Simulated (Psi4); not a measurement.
# C4H6 (cyclobutene) at B3LYP/6-31G(d) (spherical functions), part 2 of 2

Psi4 1.11. The steps go on from the part before.

### 3 The triplet: energy and forces at UB3LYP/6-31G(d) (spherical functions)

calc.dat

```
memory 1600 mb

molecule {
  0 3
  C     -0.330000     1.010500    -0.386400
  C     -1.095000     0.121800     0.249600
  C      0.015700    -0.884200     0.415100
  C      0.909300     0.154000    -0.327900
  H     -0.516400     1.994800    -0.800900
  H     -2.137500     0.111500     0.547000
  H     -0.118800    -1.833400    -0.110700
  H      0.317500    -1.095900     1.444600
  H      1.737300     0.553600     0.264000
  H      1.301000    -0.184000    -1.291300
  symmetry c1
}

set basis 6-31G*
set reference uks
set puream true
set e_convergence 1e-09
set d_convergence 1e-08
set scf_type pk
set dft_radial_points 99
set dft_spherical_points 590
set maxiter 200

energy_value, wavefunction = gradient('b3lyp', return_wfn=True)
```

Launch:

```console
psi4 -n 1 calc.dat calc.out
```

calc.out:

```text
Psi4 1.11 release

gradient() will perform analytic gradient computation.

   => Loading Basis Set <=

    Name: 6-31G*
    Role: ORBITAL
    Keyword: BASIS

         ---------------------------------------------------------
                                   SCF
                              UKS Reference
                        1 Threads,   1525 MiB Core
         ---------------------------------------------------------

  ==> Geometry <==

    Molecular point group: c1
    Full point group: C1

    Geometry (in Angstrom), charge = 0, multiplicity = 3:

       Center              X                  Y                   Z               Mass
    ------------   -----------------  -----------------  -----------------  -----------------
         C           -0.229858600636     0.929676713677    -0.376370060866    12.000000000000
         C           -0.994858600636     0.040976713677     0.259629939134    12.000000000000
         C            0.115841399364    -0.965023286323     0.425129939134    12.000000000000
         C            1.009441399364     0.073176713677    -0.317870060866    12.000000000000
         H           -0.416258600636     1.913976713677    -0.790870060866     1.007825032230
         H           -2.037358600636     0.030676713677     0.557029939134     1.007825032230
         H           -0.018658600636    -1.914223286323    -0.100670060866     1.007825032230
         H            0.417641399364    -1.176723286323     1.454629939134     1.007825032230
         H            1.837441399364     0.472776713677     0.274029939134     1.007825032230
         H            1.401141399364    -0.264823286323    -1.281270060866     1.007825032230

  Running in c1 symmetry.

  Rotational constants: A =      0.43638  B =      0.41342  C =      0.23076 [cm^-1]
  Rotational constants: A =  13082.22142  B =  12393.89162  C =   6918.11992 [MHz]
  Nuclear repulsion =  113.694935757934644

  Charge       = 0
  Multiplicity = 3
  Electrons    = 30
  Nalpha       = 16
  Nbeta        = 14

  ==> Algorithm <==

  SCF Algorithm Type is PK.
  DIIS enabled.
  MOM disabled.
  Fractional occupation disabled.
  Guess Type is SAD.
  Energy threshold   = 1.00e-09
  Density threshold  = 1.00e-08
  Integral threshold = 1.00e-12

  ==> Primary Basis <==

  Basis Set: 6-31G*
    Blend: 6-31G*
    Number of shells: 36
    Number of basis functions: 68
    Number of Cartesian functions: 72
    Spherical Harmonics?: true
    Max angular momentum: 2

  ==> DFT Potential <==

   => LibXC <=

    Version 7.1.2

   => Composite Functional: B3LYP <=

    B3LYP Hyb-GGA Exchange-Correlation Functional

    Deriv               =              1
    GGA                 =           TRUE
    Meta                =          FALSE

    Exchange Hybrid     =           TRUE
    MP2 Hybrid          =          FALSE

   => Exchange Functionals <=

    0.0800   Slater exchange
    0.7200         Becke 88

   => Exact (HF) Exchange <=

    0.2000               HF

   => Correlation Functionals <=

    0.1900   Vosko, Wilk & Nusair (VWN5_RPA)
    0.8100   Lee, Yang & Parr

   => LibXC Density Thresholds  <==

    XC_HYB_GGA_XC_B3LYP:  1.00E-15

   => Molecular Quadrature <=

    Radial Scheme          =       TREUTLER
    Pruning Scheme         =           NONE
    Nuclear Scheme         =       TREUTLER

    Blocking Scheme        =         OCTREE
    BS radius alpha        =              1
    Pruning alpha          =              1
    Radial Points          =             99
    Spherical Points       =            590
    Total Points           =         545139
    Total Blocks           =           3881
    Max Points             =            256
    Max Functions          =             68
    Weights Tolerance      =       1.00E-15

  ==> Integral Setup <==

  Using in-core PK algorithm.
   Calculation information:
      Number of atoms:                  10
      Number of AO shells:              36
      Number of primitives:             84
      Number of atomic orbitals:        72
      Number of basis functions:        68

      Integral cutoff                 1.00e-12
      Number of threads:                 1

  Performing in-core PK
  Using 5506062 doubles for integral storage.
  We computed 220316 shell quartets total.
  Whereas there are 222111 unique shell quartets.

  ==> DiskJK: Disk-Based J/K Matrices <==

    J tasked:                  Yes
    K tasked:                  Yes
    wK tasked:                  No
    Memory [MiB]:              163
    Schwarz Cutoff:          1E-12

  Cached 50.0% of DFT collocation blocks in 0.494 [GiB].

  Minimum eigenvalue in the overlap matrix is 1.3258035769E-03.
  Reciprocal condition number of the overlap matrix is 2.3564013183E-04.
    Using symmetric orthogonalization.

  ==> Pre-Iterations <==

  SCF Guess: Superposition of Atomic Densities via on-the-fly atomic UHF (no occupation information).

   -------------------------
    Irrep   Nso     Nmo
   -------------------------
     A         68      68
   -------------------------
    Total      68      68
   -------------------------

  ==> Iterations <==

                        Total Energy        Delta E     RMS |[F,P]|

   @UKS iter SAD:  -155.58882959349609   -1.55589e+02   0.00000e+00
   @UKS iter   1:  -155.51335026341266    7.54793e-02   1.04310e-02 ADIIS/DIIS
   @UKS iter   2:  -155.37576138161057    1.37589e-01   1.30342e-02 ADIIS/DIIS
   @UKS iter   3:  -155.80700355362592   -4.31242e-01   4.92246e-04 ADIIS/DIIS
   @UKS iter   4:  -155.80757894128578   -5.75388e-04   1.55356e-04 ADIIS/DIIS
   @UKS iter   5:  -155.80763651180433   -5.75705e-05   7.92669e-05 DIIS
   @UKS iter   6:  -155.80765211475961   -1.56030e-05   2.14922e-05 DIIS
   @UKS iter   7:  -155.80765406488473   -1.95013e-06   2.82849e-06 DIIS
   @UKS iter   8:  -155.80765411050152   -4.56168e-08   4.91592e-07 DIIS
   @UKS iter   9:  -155.80765411170964   -1.20812e-09   1.17786e-07 DIIS
   @UKS iter  10:  -155.80765411176483   -5.51950e-11   2.96505e-08 DIIS
   @UKS iter  11:  -155.80765411176895   -4.12115e-12   6.54987e-09 DIIS
  Energy and wave function converged.

  ==> Post-Iterations <==

   Electrons on quadrature grid:
      Nalpha   =   15.9999997911 ; deviation = -2.089e-07
      Nbeta    =   13.9999997589 ; deviation = -2.411e-07
      Ntotal   =   29.9999995501 ; deviation = -4.499e-07

   @Spin Contamination Metric:   7.102162277E-03
   @S^2 Expected:                2.000000000E+00
   @S^2 Observed:                2.007102162E+00
   @S   Expected:                1.000000000E+00
   @S   Observed:                1.000000000E+00

    Orbital Energies [Eh]
    ---------------------

    Alpha Occupied:

       1A    -10.176552     2A    -10.176463     3A    -10.167623
       4A    -10.166939     5A     -0.873418     6A     -0.668371
       7A     -0.645445     8A     -0.516874     9A     -0.500162
      10A     -0.469325    11A     -0.384115    12A     -0.366808
      13A     -0.328432    14A     -0.316762    15A     -0.298908
      16A     -0.081702

    Alpha Virtual:

      17A      0.112913    18A      0.138698    19A      0.138805
      20A      0.148386    21A      0.165992    22A      0.183596
      23A      0.210580    24A      0.227891    25A      0.313427
      26A      0.421126    27A      0.485783    28A      0.526103
      29A      0.538348    30A      0.547635    31A      0.607683
      32A      0.619767    33A      0.629165    34A      0.643972
      35A      0.655212    36A      0.786625    37A      0.787291
      38A      0.850193    39A      0.866190    40A      0.873479
      41A      0.917753    42A      0.929855    43A      0.937737
      44A      0.961242    45A      1.059410    46A      1.136534
      47A      1.300973    48A      1.329367    49A      1.439083
      50A      1.550527    51A      1.631374    52A      1.727613
      53A      1.875751    54A      1.881991    55A      1.980927
      56A      2.043255    57A      2.142847    58A      2.154565
      59A      2.201088    60A      2.209453    61A      2.254379
      62A      2.344036    63A      2.418851    64A      2.531413
      65A      2.533898    66A      2.617689    67A      2.884353
      68A      2.925941

    Beta Occupied:

       1A    -10.177455     2A    -10.177368     3A    -10.153277
       4A    -10.152586     5A     -0.848072     6A     -0.645075
       7A     -0.631663     8A     -0.493105     9A     -0.489025
      10A     -0.449695    11A     -0.370916    12A     -0.355601
      13A     -0.325009    14A     -0.308105

    Beta Virtual:

      15A     -0.133024    16A      0.088590    17A      0.115705
      18A      0.145649    19A      0.153124    20A      0.154490
      21A      0.179340    22A      0.189301    23A      0.212944
      24A      0.233983    25A      0.322633    26A      0.434782
      27A      0.491285    28A      0.541824    29A      0.560324
      30A      0.576804    31A      0.633627    32A      0.643441
      33A      0.662396    34A      0.662549    35A      0.698624
      36A      0.797141    37A      0.809625    38A      0.853000
      39A      0.870360    40A      0.886814    41A      0.927099
      42A      0.943613    43A      0.945355    44A      0.977525
      45A      1.084568    46A      1.141534    47A      1.312892
      48A      1.361341    49A      1.507448    50A      1.557599
      51A      1.646148    52A      1.740544    53A      1.899507
      54A      1.906456    55A      2.007474    56A      2.054152
      57A      2.169321    58A      2.186536    59A      2.202969
      60A      2.229031    61A      2.298881    62A      2.411756
      63A      2.439977    64A      2.546869    65A      2.551563
      66A      2.651652    67A      2.897511    68A      2.937724

    Final Occupation by Irrep:
              A
    DOCC [    14 ]
    SOCC [     2 ]
    NA   [    16 ]
    NB   [    14 ]

  @UKS Final Energy:  -155.80765411176895

   => Energetics <=

    Nuclear Repulsion Energy =            113.6949357579346440
    One-Electron Energy =                -433.3134588903716349
    Two-Electron Energy =                 183.2490636786590130
    DFT Exchange-Correlation Energy =     -19.4381946579910085
    Empirical Dispersion Energy =           0.0000000000000000
    VV10 Nonlocal Energy =                  0.0000000000000000
    Total Energy =                       -155.8076541117689544

  UHF NO Occupations:
  HONO-2 :   14  A 1.9985192
  HONO-1 :   15  A 1.0000000
  HONO-0 :   16  A 1.0000000
  LUNO+0 :   17  A 0.0014808
  LUNO+1 :   18  A 0.0010867
  LUNO+2 :   19  A 0.0002382
  LUNO+3 :   20  A 0.0002374

Computation Completed

Properties will be evaluated at   0.000000,   0.000000,   0.000000 [a0]

Properties computed using the SCF density matrix

 Multipole Moments:

 ------------------------------------------------------------------------------------
     Multipole            Electronic (a.u.)      Nuclear  (a.u.)        Total (a.u.)
 ------------------------------------------------------------------------------------

 L = 1.  Multiply by 2.5417464519 to convert [e a0] to [Debye]
 Dipole X            :         -1.0041281            1.1099155            0.1057874
 Dipole Y            :          0.7958149           -0.8796648           -0.0838499
 Dipole Z            :         -0.0957287            0.1058212            0.0100925
 Magnitude           :                                                    0.1353648

 ------------------------------------------------------------------------------------

	total time  =         22 seconds =       0.37 minutes

         ------------------------------------------------------------
                                   SCF GRAD
         ------------------------------------------------------------

  ==> Geometry <==

    Molecular point group: c1
    Full point group: C1

    Geometry (in Angstrom), charge = 0, multiplicity = 3:

       Center              X                  Y                   Z               Mass
    ------------   -----------------  -----------------  -----------------  -----------------
         C           -0.229858600636     0.929676713677    -0.376370060866    12.000000000000
         C           -0.994858600636     0.040976713677     0.259629939134    12.000000000000
         C            0.115841399364    -0.965023286323     0.425129939134    12.000000000000
         C            1.009441399364     0.073176713677    -0.317870060866    12.000000000000
         H           -0.416258600636     1.913976713677    -0.790870060866     1.007825032230
         H           -2.037358600636     0.030676713677     0.557029939134     1.007825032230
         H           -0.018658600636    -1.914223286323    -0.100670060866     1.007825032230
         H            0.417641399364    -1.176723286323     1.454629939134     1.007825032230
         H            1.837441399364     0.472776713677     0.274029939134     1.007825032230
         H            1.401141399364    -0.264823286323    -1.281270060866     1.007825032230

  Nuclear repulsion =  113.694935757934644

  ==> Basis Set <==

  Basis Set: 6-31G*
    Blend: 6-31G*
    Number of shells: 36
    Number of basis functions: 68
    Number of Cartesian functions: 72
    Spherical Harmonics?: true
    Max angular momentum: 2

  ==> DirectJKGrad: Integral-Direct SCF Gradients <==

    Gradient:                    1
    J tasked:                  Yes
    K tasked:                  Yes
    wK tasked:                  No
    Integrals threads:           1
    Schwarz Cutoff:          1E-12

  ==> DFT Potential <==

   => LibXC <=

    Version 7.1.2

   => Composite Functional: B3LYP <=

    B3LYP Hyb-GGA Exchange-Correlation Functional

    Deriv               =              1
    GGA                 =           TRUE
    Meta                =          FALSE

    Exchange Hybrid     =           TRUE
    MP2 Hybrid          =          FALSE

   => Exchange Functionals <=

    0.0800   Slater exchange
    0.7200         Becke 88

   => Exact (HF) Exchange <=

    0.2000               HF

   => Correlation Functionals <=

    0.1900   Vosko, Wilk & Nusair (VWN5_RPA)
    0.8100   Lee, Yang & Parr

   => LibXC Density Thresholds  <==

    XC_HYB_GGA_XC_B3LYP:  1.00E-15

   => Molecular Quadrature <=

    Radial Scheme          =       TREUTLER
    Pruning Scheme         =           NONE
    Nuclear Scheme         =       TREUTLER

    Blocking Scheme        =         OCTREE
    BS radius alpha        =              1
    Pruning alpha          =              1
    Radial Points          =             99
    Spherical Points       =            590
    Total Points           =         545139
    Total Blocks           =           3881
    Max Points             =            256
    Max Functions          =             68
    Weights Tolerance      =       1.00E-15

  -Total Gradient:
     Atom            X                  Y                   Z
    ------   -----------------  -----------------  -----------------
       1       -0.116079807062    -0.137304328436     0.097666719151
       2        0.118557077004     0.135339292677    -0.097427404688
       3        0.007681696314     0.000686621129    -0.002541665377
       4        0.000698280262    -0.007342895481     0.003338455720
       5       -0.001570758133     0.000116613419     0.000386726416
       6       -0.000404004006     0.001454834215    -0.000579280221
       7        0.000359609841     0.005104328157     0.000271344565
       8       -0.000822569427     0.003058042766    -0.003953113471
       9       -0.004817224804    -0.001554691926    -0.000684686344
      10       -0.003602346589     0.000442219190     0.003522900279

	total time  =          5 seconds =       0.08 minutes

    Psi4 run time: 0:00:26.68
```

It took 28 s on 1 thread of Intel Xeon Platinum 8488C (Sapphire Rapids), shared host; peak memory 0.79 GiB.

### 4 Outcome

The summary covers parts 1 to 2.

At B3LYP/6-31G* (spherical functions):

| quantity | value |
| --- | --- |
| singlet: total energy | -155.96999 Eh |
| singlet: dipole moment | 0.11 D |
| singlet: HOMO energy | -6.63 eV |
| singlet: LUMO energy | 0.79 eV |
| singlet: HOMO–LUMO gap | 7.42 eV |
| triplet: total energy | -155.80765 Eh |
| triplet: dipole moment | 0.34 D |
| triplet: HOMO energy (highest over α and β) | -2.22 eV |
| triplet: ⟨S²⟩ | 2.007 |
| triplet: largest force on an atom | 10.522 eV/Å |
| vertical energy of the triplet above the singlet | 4.417 eV |

At this shape the triplet lies 4.42 eV (426 kJ/mol) above the singlet. At B3LYP/6-31G*: The measured dipole moment is 0.13 D (NIST CCCBDB); the computed value is 0.02 D (15 %) too low.
